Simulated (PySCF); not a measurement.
# 3-methyl-1-butanol: electronic excitations at several levels of theory, part 2 of 2

PySCF 2.14.0. Atoms count from 0. Earlier steps stand in the parts before.

## 5. TDDFT and polarisability: LC-wPBE/def2-SVPD

The job: settings as JSON, then the geometry in Å.

```
{"job": {"kind": "uv", "xc": "LC-wPBE", "basis": "def2-SVPD", "ip": true}, "charge": 0, "multiplicity": 1}
C     -1.421504    -1.314268     0.684418
C     -0.602115    -0.425126    -0.244277
C     -1.407411     0.799326    -0.669203
C      0.728694    -0.049125     0.408430
C      1.696094     0.716447    -0.479574
O      2.913988     0.994458     0.157971
H     -2.357521    -1.640167     0.204592
H     -1.692878    -0.771718     1.605368
H     -0.861699    -2.215221     0.980131
H     -0.372466    -1.010970    -1.155081
H     -2.371445     0.503465    -1.111722
H     -1.624290     1.444743     0.198674
H     -0.878250     1.410732    -1.415302
H      0.544968     0.543651     1.322532
H      1.230597    -0.976950     0.742602
H      1.845344     0.158318    -1.428696
H      1.271175     1.693081    -0.758916
H      3.302382     0.156247     0.429158
```

With the program's defaults for keys left out, this is: TDDFT LC-wPBE/def2-SVPD, vertical, gas phase, core orbitals frozen in the response.

What it wrote:

```text
coarse grid: 13960 points
cycle   1  E = -272.5183483161  dE =  6.935e-01  |g| = 5.840e-01  |ddm| = 5.511e+00
cycle   2  E = -272.5322920857  dE = -1.394e-02  |g| = 5.818e-01  |ddm| = 1.244e+00
cycle   3  E = -272.5906040973  dE = -5.831e-02  |g| = 4.888e-02  |ddm| = 5.841e-01
cycle   4  E = -272.5911817412  dE = -5.776e-04  |g| = 1.603e-02  |ddm| = 1.124e-01
cycle   5  E = -272.5912493340  dE = -6.759e-05  |g| = 4.606e-03  |ddm| = 3.921e-02
cycle   6  E = -272.5912549934  dE = -5.659e-06  |g| = 6.614e-04  |ddm| = 1.048e-02
final grid: 131712 points
cycle   7  E = -272.6463616676  dE = -4.117e-05  |g| = 4.442e-03  |ddm| = 1.101e-01
cycle   8  E = -272.6463643177  dE = -2.650e-06  |g| = 3.328e-03  |ddm| = 2.189e-02
cycle   9  E = -272.6463668944  dE = -2.577e-06  |g| = 4.511e-04  |ddm| = 4.814e-03
cycle  10  E = -272.6463669625  dE = -6.811e-08  |g| = 2.615e-04  |ddm| = 1.492e-03
cycle  11  E = -272.6463669662  dE = -3.687e-09  |g| = 2.658e-05  |ddm| = 6.854e-04
cycle  12  E = -272.6463669772  dE = -1.101e-08  |g| = 1.276e-05  |ddm| = 1.080e-04
cycle  13  E = -272.6463669772  dE = -5.844e-11  |g| = 2.485e-06  |ddm| = 3.505e-05
converged SCF energy = -272.6463669772

Static polarisability (au): isotropic 66.442, principal 59.552 66.144 73.630

Singlet excitations
state   eV       nm        f      main configurations
  1   7.4929    165.5   0.00727   H->L 0.53, H->L+1 0.34
  2   8.9763    138.1   0.03779   H->L+2 0.43, H->L+5 0.20, H->L+1 0.12
  3   9.0764    136.6   0.01991   H-1->L 0.53, H-1->L+1 0.16
  4   9.2422    134.2   0.01237   H->L+4 0.31, H->L+3 0.31
  5   9.3621    132.4   0.02760   H->L+3 0.23, H->L+1 0.12, H->L+5 0.12
  6   9.5860    129.3   0.00098   H-2->L 0.44, H-2->L+1 0.12, H-1->L 0.09
  7   9.7880    126.7   0.01491   H-3->L 0.19, H-1->L+1 0.17, H-2->L+1 0.11
  8   9.9569    124.5   0.12551   H-3->L 0.44, H-3->L+1 0.09
  9  10.1069    122.7   0.03206   H-1->L+2 0.44, H-1->L+4 0.10
 10  10.2045    121.5   0.04736   H-3->L+1 0.22, H-4->L 0.19

Triplet excitations (Tamm-Dancoff, eV): 7.1252 8.6117 8.7555 9.0197
Vertical ionisation energy (delta-SCF) = 10.4849 eV
```

It took 3.8 min on 1 thread of Arm Neoverse V1, shared host; peak memory 0.96 GiB.

Key values: HOMO -10.65 eV, LUMO 2.38 eV; lowest singlet 7.49 eV.

## 6. Ultraviolet spectrum: PBE0/6-31G*

Same as in step 5 but for these lines:

```diff
@@ -1,2 +1,2 @@
-{"job": {"kind": "uv", "xc": "LC-wPBE", "basis": "def2-SVPD", "ip": true}, "charge": 0, "multiplicity": 1}
+{"job": {"kind": "uv", "xc": "PBE0", "basis": "6-31G*"}, "charge": 0, "multiplicity": 1}
 C     -1.421504    -1.314268     0.684418
```

Method: TDDFT PBE0/6-31G*, vertical, gas phase, core orbitals frozen in the response.

What it wrote:

```text
coarse grid: 13960 points
cycle   1  E = -272.5976123683  dE =  4.202e-01  |g| = 6.682e-01  |ddm| = 3.440e+00
cycle   2  E = -272.5511863875  dE =  4.643e-02  |g| = 8.421e-01  |ddm| = 1.353e+00
cycle   3  E = -272.6938813429  dE = -1.427e-01  |g| = 6.963e-02  |ddm| = 7.859e-01
cycle   4  E = -272.6947379376  dE = -8.566e-04  |g| = 2.915e-02  |ddm| = 8.376e-02
cycle   5  E = -272.6949396605  dE = -2.017e-04  |g| = 4.282e-03  |ddm| = 3.201e-02
cycle   6  E = -272.6949435752  dE = -3.915e-06  |g| = 1.492e-03  |ddm| = 5.393e-03
final grid: 131712 points
cycle   7  E = -272.6412066038  dE = -3.621e-05  |g| = 1.013e-02  |ddm| = 2.572e-02
cycle   8  E = -272.6411925809  dE =  1.402e-05  |g| = 1.294e-02  |ddm| = 2.231e-02
cycle   9  E = -272.6412324947  dE = -3.991e-05  |g| = 1.033e-03  |ddm| = 1.260e-02
cycle  10  E = -272.6412327083  dE = -2.136e-07  |g| = 1.766e-04  |ddm| = 9.974e-04
cycle  11  E = -272.6412327142  dE = -5.894e-09  |g| = 4.066e-05  |ddm| = 1.732e-04
cycle  12  E = -272.6412327145  dE = -3.182e-10  |g| = 1.942e-05  |ddm| = 5.527e-05
converged SCF energy = -272.6412327145

Static polarisability (au): isotropic 57.439, principal 51.399 57.362 63.556

Singlet excitations
state   eV       nm        f      main configurations
  1   8.0487    154.0   0.00169   H->L 0.50, H->L+1 0.47
  2   8.8297    140.4   0.00671   H->L+1 0.49, H->L 0.47
  3   9.6668    128.3   0.00847   H-1->L 0.61, H-1->L+1 0.18, H->L+3 0.15
  4   9.7341    127.4   0.00374   H->L+3 0.74, H-1->L 0.10
  5   9.8490    125.9   0.03239   H->L+2 0.95
  6  10.0011    124.0   0.00432   H-1->L+1 0.66, H-1->L 0.26
  7  10.1674    121.9   0.00049   H-2->L 0.79, H-2->L+1 0.17
  8  10.3431    119.9   0.06969   H-3->L 0.81, H-3->L+1 0.09
  9  10.4112    119.1   0.02426   H->L+4 0.66, H->L+5 0.09
 10  10.5115    118.0   0.01993   H-2->L+1 0.72, H-2->L 0.14

Triplet excitations (Tamm-Dancoff, eV): 7.5107 8.6059 9.0712 9.4142
```

Wall time 16 s (1 thread of Arm Neoverse V1, shared host); peak memory 0.55 GiB.

Key values: HOMO -7.38 eV, LUMO 2.49 eV; lowest singlet 8.05 eV.

## 7. TDDFT and polarisability: PBE0/def2-SVP

Same as in step 6 but for these lines:

```diff
@@ -1,2 +1,2 @@
-{"job": {"kind": "uv", "xc": "PBE0", "basis": "6-31G*"}, "charge": 0, "multiplicity": 1}
+{"job": {"kind": "uv", "xc": "PBE0", "basis": "def2-SVP"}, "charge": 0, "multiplicity": 1}
 C     -1.421504    -1.314268     0.684418
```

With the program's defaults for keys left out, this is: TDDFT PBE0/def2-SVP, vertical, gas phase, core orbitals frozen in the response.

What it wrote:

```text
coarse grid: 13960 points
cycle   1  E = -272.3198406015  dE =  3.783e-01  |g| = 6.438e-01  |ddm| = 3.956e+00
cycle   2  E = -272.2728044857  dE =  4.704e-02  |g| = 8.258e-01  |ddm| = 1.683e+00
cycle   3  E = -272.4079859980  dE = -1.352e-01  |g| = 6.441e-02  |ddm| = 1.042e+00
cycle   4  E = -272.4086716681  dE = -6.857e-04  |g| = 3.050e-02  |ddm| = 9.234e-02
cycle   5  E = -272.4088954803  dE = -2.238e-04  |g| = 4.630e-03  |ddm| = 3.878e-02
cycle   6  E = -272.4089000554  dE = -4.575e-06  |g| = 1.561e-03  |ddm| = 6.611e-03
final grid: 131712 points
cycle   7  E = -272.4547484361  dE = -3.903e-05  |g| = 1.015e-02  |ddm| = 3.982e-02
cycle   8  E = -272.4547316633  dE =  1.677e-05  |g| = 1.339e-02  |ddm| = 2.541e-02
cycle   9  E = -272.4547737124  dE = -4.205e-05  |g| = 9.385e-04  |ddm| = 1.529e-02
cycle  10  E = -272.4547738932  dE = -1.809e-07  |g| = 1.845e-04  |ddm| = 1.186e-03
cycle  11  E = -272.4547738999  dE = -6.660e-09  |g| = 3.965e-05  |ddm| = 2.118e-04
cycle  12  E = -272.4547739002  dE = -3.090e-10  |g| = 1.824e-05  |ddm| = 5.972e-05
converged SCF energy = -272.4547739002

Static polarisability (au): isotropic 59.669, principal 53.346 60.015 65.645

Singlet excitations
state   eV       nm        f      main configurations
  1   7.5998    163.1   0.00264   H->L+1 0.50, H->L 0.47
  2   8.2603    150.1   0.00937   H->L 0.51, H->L+1 0.43
  3   8.9523    138.5   0.03085   H->L+2 0.71, H->L+3 0.19
  4   8.9950    137.8   0.01163   H->L+3 0.54, H->L+2 0.24, H-1->L 0.13
  5   9.0571    136.9   0.01094   H-1->L 0.63, H->L+3 0.18, H-1->L+1 0.14
  6   9.3896    132.0   0.00417   H-1->L+1 0.41, H-2->L 0.41, H-1->L 0.11
  7   9.4609    131.0   0.00117   H-2->L 0.54, H-1->L+1 0.30
  8   9.6660    128.3   0.09098   H-3->L 0.91
  9   9.7292    127.4   0.02058   H->L+4 0.80
 10   9.9463    124.7   0.02327   H-2->L+1 0.87

Triplet excitations (Tamm-Dancoff, eV): 7.1747 8.0671 8.5817 8.7125
```

Run time: 22 s. Hardware: 1 thread of Arm Neoverse V1, shared host; peak memory 0.77 GiB.

Key values: HOMO -7.52 eV, LUMO 1.64 eV; lowest singlet 7.60 eV.

## 8. Excited states and response: PBE0/def2-TZVP

Same as in step 7 but for these lines:

```diff
@@ -1,2 +1,2 @@
-{"job": {"kind": "uv", "xc": "PBE0", "basis": "def2-SVP"}, "charge": 0, "multiplicity": 1}
+{"job": {"kind": "uv", "xc": "PBE0", "basis": "def2-TZVP"}, "charge": 0, "multiplicity": 1}
 C     -1.421504    -1.314268     0.684418
```

With the program's defaults for keys left out, this is: TDDFT PBE0/def2-TZVP, vertical, gas phase, core orbitals frozen in the response.

What it wrote:

```text
coarse grid: 13960 points
cycle   1  E = -272.6695015479  dE =  4.073e-01  |g| = 6.852e-01  |ddm| = 2.813e+00
cycle   2  E = -272.5945977887  dE =  7.490e-02  |g| = 9.481e-01  |ddm| = 1.964e+00
cycle   3  E = -272.7652676878  dE = -1.707e-01  |g| = 8.406e-02  |ddm| = 1.401e+00
cycle   4  E = -272.7663492792  dE = -1.082e-03  |g| = 3.967e-02  |ddm| = 8.849e-02
cycle   5  E = -272.7667029646  dE = -3.537e-04  |g| = 6.448e-03  |ddm| = 3.788e-02
cycle   6  E = -272.7667116721  dE = -8.708e-06  |g| = 2.127e-03  |ddm| = 6.852e-03
final grid: 131712 points
cycle   7  E = -272.7545500720  dE = -9.582e-05  |g| = 1.081e-02  |ddm| = 9.467e-02
cycle   8  E = -272.7545296013  dE =  2.047e-05  |g| = 1.448e-02  |ddm| = 1.951e-02
cycle   9  E = -272.7545763115  dE = -4.671e-05  |g| = 1.273e-03  |ddm| = 1.180e-02
cycle  10  E = -272.7545765885  dE = -2.770e-07  |g| = 3.808e-04  |ddm| = 1.629e-03
cycle  11  E = -272.7545766173  dE = -2.882e-08  |g| = 6.737e-05  |ddm| = 4.285e-04
cycle  12  E = -272.7545766182  dE = -8.720e-10  |g| = 2.897e-05  |ddm| = 7.721e-05
converged SCF energy = -272.7545766182

Static polarisability (au): isotropic 66.849, principal 59.458 66.855 74.234

Singlet excitations
state   eV       nm        f      main configurations
  1   7.2147    171.8   0.00342   H->L 0.64, H->L+1 0.34
  2   7.9306    156.3   0.01140   H->L+1 0.60, H->L 0.34
  3   8.5344    145.3   0.02663   H->L+2 0.47, H-1->L 0.38, H->L+3 0.08
  4   8.5685    144.7   0.01543   H-1->L 0.47, H->L+2 0.41
  5   8.6669    143.1   0.01452   H->L+3 0.84
  6   8.8996    139.3   0.00233   H-2->L 0.63, H-1->L+1 0.23
  7   8.9935    137.9   0.00341   H-1->L+1 0.51, H-2->L 0.27
  8   9.1304    135.8   0.08486   H-3->L 0.85, H-1->L+1 0.09
  9   9.3254    133.0   0.02497   H->L+4 0.79
 10   9.3616    132.4   0.01759   H-2->L+1 0.82

Triplet excitations (Tamm-Dancoff, eV): 6.8686 7.7593 8.2012 8.3586
```

It took 50 s on 1 thread of Arm Neoverse V1, shared host; peak memory 1 GiB.

This run: HOMO -7.73 eV, LUMO 1.01 eV; lowest singlet 7.21 eV.

## 9. Side by side: electronic excitations

Excitations and ground-state properties, with basis size and wall time:

```csv
run,lowest singlet (eV),brightest (eV),f,gap (eV),α (Å³),μ (D),functions,time
CAM-B3LYP/def2-SVPD,7.01,9.21,0.097,10.58,10.11,1.87,219,2.7 min
wB97X-D/def2-SVPD,7.29,9.47,0.109,12.07,10.10,1.84,219,2.6 min
LC-wPBE/def2-SVPD,7.49,9.96,0.126,13.03,9.85,1.88,219,3.8 min
PBE0/6-31G*,8.05,10.34,0.070,9.87,8.51,1.71,108,16 s
PBE0/def2-SVP,7.60,9.67,0.091,9.15,8.84,1.66,144,22 s
PBE0/def2-TZVP,7.21,9.13,0.085,8.74,9.91,1.72,258,50 s
```

Measured dipole: 1.80 D (unstated (gas or solution; conformer average); Muller, Mokrushina, Arlt, J. Chem. Eng. Data 57 (2012) 1231, supporting information).

## 10. Results

The summary covers parts 1 to 2.

| quantity | value |
| --- | --- |
| point group | C1 |
| rotational constants (main isotopes) | 6.86, 1.74, 1.49 GHz |
| lowest singlet (CAM-B3LYP/def2-SVPD) | 7.01 eV (177 nm), f = 0.007 |
| brightest single state of those computed | state 8, 9.21 eV, f = 0.097 |
| lowest triplet | 6.71 eV |
| vertical ionisation energy (ΔSCF) | 10.33 eV |
| range of the lowest singlet | 7.01 to 8.05 eV |

**Reading.** Single values in the summary come from the first run of each kind that ended normally (CAM-B3LYP/def2-SVPD), which need not be the best level. The start was shaken at random, so part of the energy gained undoes that. The optimisation took 8 steps and gained 1.055 eV; among the close pairs (by a distance rule), C0–H8 changed most, from 0.985 to 1.101 Å. No frequency check was run at this level, so the end point may be a saddle. The first singlet state (HOMO→LUMO 0.65, HOMO→LUMO+1 0.28) lies at 7.01 eV and is weak; of the 10 states computed, the strongest absorption comes from state 8 at 9.21 eV. The lowest triplet lies 0.30 eV below the lowest singlet (triplets in Tamm-Dancoff, singlets in full TDDFT). ΔSCF puts the ionisation energy at 10.33 eV, 1.00 eV above −ε(HOMO). The dipole moment, 1.87 D, compares with 1.80 D measured (one conformer here). The lowest singlet runs from 7.01 eV (CAM-B3LYP/def2-SVPD) to 8.05 eV (PBE0/6-31G*), while the orbital gap spans 8.74 to 13.03 eV. The lowest state need not be the same one in every run. For the measured dipole, wB97X-D/def2-SVPD misses least (0.04 D, 2.6 min) and PBE0/def2-SVP most (0.14 D, 22 s); the quickest, PBE0/6-31G*, misses by 0.09 D in 16 s. One molecule ranks no method: errors cancel, and vibration and temperature are missing from all runs.
